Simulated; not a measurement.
`COCCO`: measurement beside calculation (PBE0-D4/def2-TZVP geometry).

Z-matrix (Å, degrees):
```
C
O 1 1.401
H 1 1.099 2 111.4
H 1 1.090 2 107.7 3 -119.5
H 1 1.099 2 111.4 3 121.2
C 2 1.407 1 112.9 3 -59.9
C 6 1.507 2 107.4 1 174.7
H 6 1.101 2 110.7 1 -64.7
H 6 1.100 2 110.1 1 55.0
O 7 1.407 6 111.7 2 -60.9
H 7 1.099 6 109.1 2 62.3
H 7 1.093 6 109.6 2 -179.6
H 10 0.963 7 106.4 6 50.7
```

Measured: 12982.3438 ± 0.0023 MHz (A, ground vibrational state, tGg- conformer, Watson A reduction (Ir), chirped-pulse FT and frequency-modulated absorption rotational spectroscopy); 2742.50569 ± 0.0001 MHz (B, ground vibrational state, tGg- conformer, Watson A reduction (Ir), chirped-pulse FT and frequency-modulated absorption rotational spectroscopy); 2468.107109 ± 9.4e-05 MHz (C, ground vibrational state, tGg- conformer, Watson A reduction (Ir), chirped-pulse FT and frequency-modulated absorption rotational spectroscopy). Source: Rotational Spectrum and First Interstellar Detection of 2-Methoxyethanol Using ALMA Observations of NGC 6334I, 2024 (arxiv:2403.17341).

| constant | measured (MHz) | computed (MHz) | error (%) |
| --- | --- | --- | --- |
| A | 12982 | 13112 | 1.0 |
| B | 2743 | 2780 | 1.4 |
| C | 2468 | 2499 | 1.3 |

Computed constants are equilibrium values for the main isotopes; measured ground-state ones include zero-point motion, which usually lowers them by up to about 1 %.

Wall time of a run on this molecule (13 atoms): PBE0-D4/def2-TZVP relaxation, 16 s. It ran on one NVIDIA H100 GPU, with 2 threads of AMD EPYC 7R13. The host and GPU were shared with other jobs. The program was a development build.
